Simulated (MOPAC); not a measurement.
MOPAC input (PM7):

```
PM7 FORCE THERMO(298,298) PRECISE LET CHARGE=-1 GEO-OK AUX(PRECISION=9) THREADS=1
C2H2N

C    -0.02059089 1   -0.14544683 1   -1.16628864 1
C     0.00286065 1    0.01190405 1    0.17751743 1
N     0.02333642 1    0.14920770 1    1.34991408 1
H     0.85969128 1   -0.23489200 1   -1.74331525 1
H    -0.92058252 1   -0.18814482 1   -1.71770797 1
```

Output:

```
 *******************************************************************************
 **                                                                           **
 **                              MOPAC v23.2.5                                **
 **                                                                           **
 *******************************************************************************
 ** MOPAC's Digital Object Identifier: https://doi.org/10.5281/zenodo.6511958 **
 **                                                                           **
 ** Please cite the open-source release paper for use of this MOPAC version:  **
 ** J. E. Moussa and J. J. P. Stewart (2026)                                  **
 ** MOPAC: An open-source semiempirical molecular orbital program             **
 ** J. Open Source Softw., 11(119), 8025, https://doi.org/10.21105/joss.08025 **
 *******************************************************************************

                              PM7 CALCULATION RESULTS

 *******************************************************************************
 *  PM7        - The PM7 Hamiltonian to be used
 *  GEO-OK     - OVERRIDE INTERATOMIC DISTANCE AND OTHER SAFETY CHECKS
 *
 *
 *
 *                 CHARGE ON SYSTEM = -1
 *
 *
 *
 *  LET        - OVERRIDE SOME SAFETY CHECKS
 *  PRECISE    - TIGHTER CRITERIA TO BE USED
 *  FORCE      - FORCE CALCULATION SPECIFIED
 *  AUX        - OUTPUT AUXILIARY INFORMATION
 *  THERMO     - THERMODYNAMIC QUANTITIES TO BE CALCULATED
 *******************************************************************************
PM7 FORCE THERMO(298,298) PRECISE LET CHARGE=-1 GEO-OK AUX(PRECISION=9) THREADS=1
 C2H2N

   ATOM   CHEMICAL          X               Y               Z
  NUMBER   SYMBOL      (ANGSTROMS)     (ANGSTROMS)     (ANGSTROMS)

     1       C         -0.02059089  *  -0.14544683  *  -1.16628864  *
     2       C          0.00286065  *   0.01190405  *   0.17751743  *
     3       N          0.02333642  *   0.14920770  *   1.34991408  *
     4       H          0.85969128  *  -0.23489200  *  -1.74331525  *
     5       H         -0.92058252  *  -0.18814482  *  -1.71770797  *

          CARTESIAN COORDINATES

    NO.       ATOM           X           Y           Z

     1         C         -0.0206     -0.1454     -1.1663
     2         C          0.0029      0.0119      0.1775
     3         N          0.0233      0.1492      1.3499
     4         H          0.8597     -0.2349     -1.7433
     5         H         -0.9206     -0.1881     -1.7177

 General Reference for PM7:
 "Optimization of Parameters for Semiempirical Methods VI: More Modifications to the
 NDDO Approximations and Re-optimization of Parameters", J. J. P. Stewart, J. Mol. Mod., 1:32, 19 (2013)
 https://link.springer.com/article/10.1007/s00894-012-1667-x

           Empirical Formula: C2 H2 N  =     5 atoms

[...]
 TRANSITION DIPOLE   0.8648         C 1 -- H 5         +37.1% ( 73.9%)     16.0%
 TRAVEL (Ang.)       0.2327         C 1 -- C 2         +21.4% ( 56.1%)      0.0%
 REDUCED MASS        1.2064         C 2 -- N 3          +4.4% ( 25.4%)      0.0%
 EFFECTIVE MASS      5.1067
 FORCE CONSTANT      0.7575

 VIBRATION          5    1A1         ATOM PAIR     ENERGY CONTRIBUTION    RADIAL
 FREQUENCY          1273.56         C 1 -- C 2         +30.4% ( 59.7%)    100.0%
 TRANSITION DIPOLE   0.1174         C 1 -- H 5         +28.4% ( 57.7%)     39.5%
 TRAVEL (Ang.)       0.2122         C 1 -- H 4         +28.4% ( 57.7%)     39.5%
 REDUCED MASS        1.1759         C 2 -- N 3         +12.8% ( 38.6%)    100.0%
 EFFECTIVE MASS      6.3615
 FORCE CONSTANT      1.1237

 VIBRATION          6    2A1         ATOM PAIR     ENERGY CONTRIBUTION    RADIAL
 FREQUENCY          1421.48         C 1 -- H 4         +32.5% ( 73.1%)      6.3%
 TRANSITION DIPOLE   1.2852         C 1 -- H 5         +32.5% ( 73.1%)      6.3%
 TRAVEL (Ang.)       0.1304         C 1 -- C 2         +29.5% ( 69.6%)    100.0%
 REDUCED MASS        2.7907         C 2 -- N 3          +5.5% ( 29.9%)    100.0%
 EFFECTIVE MASS      7.8635
 FORCE CONSTANT      3.3223

 VIBRATION          7    3A1         ATOM PAIR     ENERGY CONTRIBUTION    RADIAL
 FREQUENCY          2391.68         C 2 -- N 3         +62.4% ( 96.0%)    100.0%
 TRANSITION DIPOLE   8.0883         C 1 -- C 2         +35.5% ( 72.4%)    100.0%
 TRAVEL (Ang.)       0.0664         C 1 -- H 5          +1.1% ( 12.7%)     43.4%
 REDUCED MASS        6.4021         C 1 -- H 4          +1.1% ( 12.7%)     43.4%
 EFFECTIVE MASS     12.5660
 FORCE CONSTANT     21.5764

 VIBRATION          8    3B2         ATOM PAIR     ENERGY CONTRIBUTION    RADIAL
 FREQUENCY          2785.97         C 1 -- H 4         +49.6% ( 72.4%)     98.7%
 TRANSITION DIPOLE   0.6161         C 1 -- H 5         +49.6% ( 72.4%)     98.7%
 TRAVEL (Ang.)       0.2184         C 1 -- C 2          +0.9% (  9.7%)      0.0%
 REDUCED MASS        0.5076
 EFFECTIVE MASS      1.4852
 FORCE CONSTANT      2.3214

 VIBRATION          9    4A1         ATOM PAIR     ENERGY CONTRIBUTION    RADIAL
 FREQUENCY          2849.43         C 1 -- H 5         +49.5% ( 69.1%)     95.8%
 TRANSITION DIPOLE   0.5487         C 1 -- H 4         +49.5% ( 69.1%)     95.8%
 TRAVEL (Ang.)       0.2224         C 1 -- C 2          +0.7% (  8.1%)    100.0%
 REDUCED MASS        0.4785         C 2 -- N 3          +0.4% (  6.2%)    100.0%
 EFFECTIVE MASS      1.2771
 FORCE CONSTANT      2.2891

      SYMMETRY NUMBER FOR POINT-GROUP C2v =  2

          SYSTEM IS A GROUND STATE

 C2H2N

          MOLECULE IS NOT LINEAR

          THERE ARE  9 GENUINE VIBRATIONS IN THIS SYSTEM
          THIS THERMODYNAMICS CALCULATION IS LIMITED TO
          MOLECULES WHICH HAVE NO INTERNAL ROTATIONS

                    CALCULATED THERMODYNAMIC PROPERTIES
                                          *
   TEMP. (K)   PARTITION FUNCTION   H.O.F.    ENTHALPY  HEAT CAPACITY ENTROPY
                                   KCAL/MOL   CAL/MOLE    CAL/K/MOL  CAL/K/MOL

 298.00  VIB.     0.1262D+01                   367.5136     3.7013     1.6953
         ROT.     0.2385D+04                   888.2803     2.9808    18.4354
         INT.     0.3010D+04                  1255.7939     6.6821    20.1308
         TRA.     0.2450D+27                  1480.4672     4.9680    36.9878
         TOT.                        8.679    2736.2610    11.6501    57.1185

   *: NOTE: HEATS OF FORMATION ARE RELATIVE TO THE
            ELEMENTS IN THEIR STANDARD STATE AT 298K
              (=  Standard Enthalpy of Formation).

            Hvib:  Zero-point energy is not included.
                   frequencies of less than zero cm-1 are not included.
            Hrot = (3/2)RT
            Htra = (3/2)RT + pV = (5/2)RT

            Heat capacity is Cp, not Cv

          For more information, see: HTTP://OpenMOPAC.net/Manual/thermochemistry.html

           FORCE CONSTANT IN CARTESIAN COORDINATES (Millidynes/A)

    ATOM   CHEMICAL       X               Y               Z
   NUMBER   SYMBOL  FORCE CONSTANT  FORCE CONSTANT  FORCE CONSTANT

      1       C       12.387156        2.924918        5.000035
      2       C       27.220829        1.732740        2.008272
      3       N       19.277946        0.415877        0.404969
      4       H        1.939057        1.022436        2.348952
      5       H        1.939014        1.022476        2.348954

 **********************
 *                    *
 * JOB ENDED NORMALLY *
 *                    *
 **********************

 == MOPAC DONE ==
```

The dipole moment of an ion depends on the origin.
